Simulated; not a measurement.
# SiH5 (doublet): one geometry, many settings at distance Si1–H5 along a hydrogen transfer = 1.699 Å

What do other methods and options give for SiH5 (doublet) at this geometry, and how long do they take?

Method: the settings change from run to run; program: unnamed code, Gaussian basis.

10 further runs of the same task are left out: 1 for a mislabelled method, 8 that didn't finish, 1 set aside as unsound or not needed.

## (1) The geometry

The geometry derives from fragments relaxed apart (PBE0/def2-TZVP) and kept rigid, so it is no stationary point. A hydrogen atom is moved between rigid fragments.

6 atoms, charge 0, spin multiplicity 2.

Atoms are counted from 1 here; the program's logs count them from 0.

Bond lengths: Si1–H2 1.485 Å, Si1–H3 1.485 Å, Si1–H4 1.485 Å, Si1–H5 1.699 Å, H5–H6 0.831 Å. Angles: H2–Si1–H3 109.5°, H2–Si1–H4 109.5°, H2–Si1–H5 109.5°, H3–Si1–H4 109.5°, H3–Si1–H5 109.5°, H4–Si1–H5 109.5°, Si1–H5–H6 180.0°.

As a file:

```xyz
6
charge 0, multiplicity 2
Si   -0.08351    0.00000    0.00000
H    -0.57838    1.39971    0.00000
H    -0.57838   -0.69985    1.21218
H    -0.57838   -0.69985   -1.21218
H     1.61549    0.00000    0.00000
H     2.44649    0.00000    0.00000
```

## (2) MP2 on UHF/6-31G

The input, in.yaml:

```yaml
crystal:
  periodic: [false, false, false]
  atoms:
    - {symbol: Si, position_ang: [-0.083507, 0.000000, 0.000000]}
    - {symbol: H, position_ang: [-0.578378, 1.399708, 0.000000]}
    - {symbol: H, position_ang: [-0.578378, -0.699854, 1.212183]}
    - {symbol: H, position_ang: [-0.578379, -0.699854, -1.212183]}
    - {symbol: H, position_ang: [1.615493, 0.000000, 0.000000]}
    - {symbol: H, position_ang: [2.446493, 0.000000, 0.000000]}
basis:
  gaussian: {orbitals: 6-31G, point_charges: [{charge: 0.50, position_ang: [6.080, 0.029, -0.801]}]}
magnetization: {spin_polarized: true, initial_magnetization: 1}
correlation: {method: mp2, electrons: outside_noble_gas}
scf: {lower_state_search: light}
```

Run with:

```
> dft run in.yaml --threads 1 --pin off --events-out ev --progress --plain --max-ram 2393MiB
```

Log:

```text
Functional definition: HF
  name "HF"
  cite "Fock, Z. Phys. 61, 126 (1930) doi:10.1007/BF01340294"
  parent pbe
  exchange = exact_x
  correlation = 0
300 factors; integrals over basis functions are off by at most 7.6e-4 eV
mean field evaluation 1: about -7935.7431 eV, gradient 6.5e0 eV
mean field evaluation 2: about -7935.7459 eV, gradient 6.5e0 eV
mean field evaluation 4: about -7936.2916 eV, gradient 7.9e-1 eV
mean field evaluation 8: about -7936.3059 eV, gradient 4.0e-3 eV
mean field -7936.30588727 eV, -291.6538619358 hartree, gradient 4.9e-6 eV, S^2 0.772452; 0 other end points of the search recorded, 0 dependent functions left out
5 core orbitals not correlated: weight in the atoms' cores, before any rotation towards them, 1.000 or more for the frozen orbitals, at most 0.000 for the correlated occupied ones
reference -7936.30588727 eV, -291.6538619358 hartree; 5, 4 occupied and 13, 14 virtual orbitals, 300 factors
second order -1.82207127 eV of doubles, -0.00000000 eV of singles
Total energy: -7938.12795854 eV, -291.7208218199 hartree
```

It took 0.12 s on 1 thread of Intel Xeon Platinum 8488C, shared host.

From the report: ⟨S²⟩ of the determinant 0.772 (pure doublet: 0.75).

## (3) CCSD/STO-3G

in.yaml: that of step 2 with these lines changed.

```diff
@@ -10,5 +10,5 @@
 basis:
-  gaussian: {orbitals: 6-31G, point_charges: [{charge: 0.50, position_ang: [6.080, 0.029, -0.801]}]}
+  gaussian: {orbitals: STO-3G}
 magnetization: {spin_polarized: true, initial_magnetization: 1}
-correlation: {method: mp2, electrons: outside_noble_gas}
-scf: {lower_state_search: light}
+hamiltonian: {xc: {name: PBE}}
+correlation: {method: ccsd, electrons: valence}
```

Same command.

Log (excerpt; [...] marks lines left out):

```text
Functional definition: PBE
  name "PBE"
  cite "Perdew, Burke & Ernzerhof, Phys. Rev. Lett. 77, 3865 (1996) doi:10.1103/PhysRevLett.77.3865"
  parent pbe
[...]
154 factors; integrals over basis functions are off by at most 3.2e-5 eV
[...]
mean field -7859.10819379 eV, -288.8168990269 hartree, gradient 1.2e-6 eV, S^2 0.753091; 0 other end points of the search recorded, 0 dependent functions left out
5 core orbitals not correlated: weight in the atoms' cores, before any rotation towards them, 0.999 or more for the frozen orbitals, at most 0.000 for the correlated occupied ones
reference -7846.34816379 eV, -288.3479765736 hartree; 5, 4 occupied and 4, 5 virtual orbitals, 154 factors
second order -1.37927216 eV of doubles, -0.11542114 eV of singles
cycle   1  -1.95634152 eV  change   -4.6e-1 eV  update   5.6e-2
[...]
cycle   9  -2.22764363 eV  change   -4.4e-7 eV  update   2.2e-6
Total energy: -7848.57580742 eV, -288.4298409669 hartree
```

It took 0.48 s on 1 thread of Intel Xeon Platinum 8488C, shared host.

From the report: ⟨S²⟩ of the determinant 0.753 (pure doublet: 0.75); correlation -2.2276 eV; T1 0.017; largest double amplitude 0.08. The orbitals are Kohn-Sham ones, so correlation energy and T1 don't compare with those on Hartree-Fock orbitals.

## (4) BCCD on UHF/6-31G*

in.yaml: that of step 3 with these lines changed.

```diff
@@ -10,5 +10,5 @@
 basis:
-  gaussian: {orbitals: STO-3G}
+  gaussian: {orbitals: "6-31G*"}
 magnetization: {spin_polarized: true, initial_magnetization: 1}
-hamiltonian: {xc: {name: PBE}}
-correlation: {method: ccsd, electrons: valence}
+hamiltonian: {pseudopotentials: {relativity: none}}
+correlation: {method: bccd, electrons: all, diis_vectors: 2}
```

Launched as before.

Log (excerpt; [...] marks lines left out):

```text
Functional definition: HF
  name "HF"
  cite "Fock, Z. Phys. 61, 126 (1930) doi:10.1007/BF01340294"
  parent pbe
[...]
325 factors; integrals over basis functions are off by at most 7.7e-4 eV
[...]
mean field -7937.40569184 eV, -291.6942790083 hartree, gradient 2.7e-6 eV, S^2 0.771910; 0 other end points of the search recorded, 0 dependent functions left out
reference -7937.40569184 eV, -291.6942790083 hartree; 10, 9 occupied and 19, 20 virtual orbitals, 325 factors
second order -2.67871842 eV of doubles, -0.00000000 eV of singles
cycle   1  -3.21828854 eV  change   -5.4e-1 eV  update   6.0e-2
[...]
cycle   9  -3.47435854 eV  change   -1.5e-7 eV  update   1.8e-5
Total energy: -7940.88005038 eV, -291.8219593296 hartree
```

It took 0.81 s on 1 thread of Intel Xeon Platinum 8488C, shared host.

From the report: ⟨S²⟩ of the determinant 0.772 (pure doublet: 0.75); correlation -3.4744 eV; largest double amplitude 0.04.

## (5) CCSDT on ROHF/cc-pVDZ

in.yaml: that of step 4 with these lines changed.

```diff
@@ -10,5 +10,6 @@
 basis:
-  gaussian: {orbitals: "6-31G*"}
-magnetization: {spin_polarized: true, initial_magnetization: 1}
-hamiltonian: {pseudopotentials: {relativity: none}}
-correlation: {method: bccd, electrons: all, diis_vectors: 2}
+  gaussian: {orbitals: cc-pVDZ}
+magnetization: {spin_polarized: false, initial_magnetization: 1}
+correlation: {method: ccsdt, electrons: valence}
+accuracy: high
+output: {forces: true}
```

Launched as before.

Log (excerpt; [...] marks lines left out):

```text
Functional definition: HF
  name "HF"
  cite "Fock, Z. Phys. 61, 126 (1930) doi:10.1007/BF01340294"
  parent pbe
[...]
947 factors; integrals over basis functions are off by at most 4.0e-9 eV
[...]
mean field -7937.81601083 eV, -291.7093579531 hartree, gradient 3.1e-8 eV, S^2 0.750000; 0 other end points of the search recorded, 0 dependent functions left out
5 core orbitals not correlated: weight in the atoms' cores, before any rotation towards them, 1.000 or more for the frozen orbitals, at most 0.000 for the correlated occupied ones
reference -7937.81601083 eV, -291.7093579531 hartree; 5, 4 occupied and 33, 34 virtual orbitals, 947 factors
second order -3.58328119 eV of doubles, -0.08554428 eV of singles
cycle   1  -4.36233243 eV  change   -6.9e-1 eV  update   6.4e-2
[...]
cycle  21  -4.71816595 eV  change  -8.9e-10 eV  update  8.4e-10
[...]
Total energy: -7942.53417678 eV, -291.8827473537 hartree
Atom 0 at    -0.083507     0.000000     0.000000 Å, force    -1.609718    -0.000007     0.000000 eV/Å
Atom 1 at    -0.578378     1.399708     0.000000 Å, force    -0.013700     0.198484     0.000000 eV/Å
Atom 2 at    -0.578378    -0.699854     1.212183 Å, force    -0.013698    -0.099238     0.171885 eV/Å
Atom 3 at    -0.578379    -0.699854    -1.212183 Å, force    -0.013698    -0.099238    -0.171885 eV/Å
Atom 4 at     1.615493     0.000000     0.000000 Å, force     0.431417    -0.000000    -0.000000 eV/Å
Atom 5 at     2.446493     0.000000     0.000000 Å, force     1.219396     0.000000    -0.000000 eV/Å
Dipole moment:     0.024060     0.000000    -0.000000 e Å
```

Run time: 74 s. Hardware: 1 thread of Intel Xeon Platinum 8488C, shared host; peak memory 0.94 GiB.

From the report: correlation -4.7182 eV; T1 0.019; largest double amplitude 0.04.

## (6) All runs side by side

Where basis and cores are those of an earlier UCCSDT(Q)/cc-pVDZ run (-7942.5366 eV), and the state is the same kind, the miss against it is given.

```csv
level,correlated,functions,energy (eV),from UCCSDT(Q) (meV),time
MP2 on UHF/6-31G (beside a point charge),outside noble gas,23,-7938.1280,,0.12 s
CCSD/STO-3G (on PBE orbitals),valence,14,-7848.5758,,0.48 s
BCCD on UHF/6-31G*,all,29,-7940.8801,,0.81 s
CCSDT on ROHF/cc-pVDZ,valence,43,-7942.5342,2.4,74 s
```

## (7) Outcome

| quantity | value |
| --- | --- |
| runs | 4 |
| quickest | MP2 on UHF/6-31G (beside a point charge), 0.12 s |
| slowest | CCSDT on ROHF/cc-pVDZ, 74 s |

In words: Total energies in different bases, with other cores or another treatment of relativity can't be set against each other. CCSDT on ROHF/cc-pVDZ took 617 times as long as MP2 on UHF/6-31G (beside a point charge); the jobs differ in more than the method.
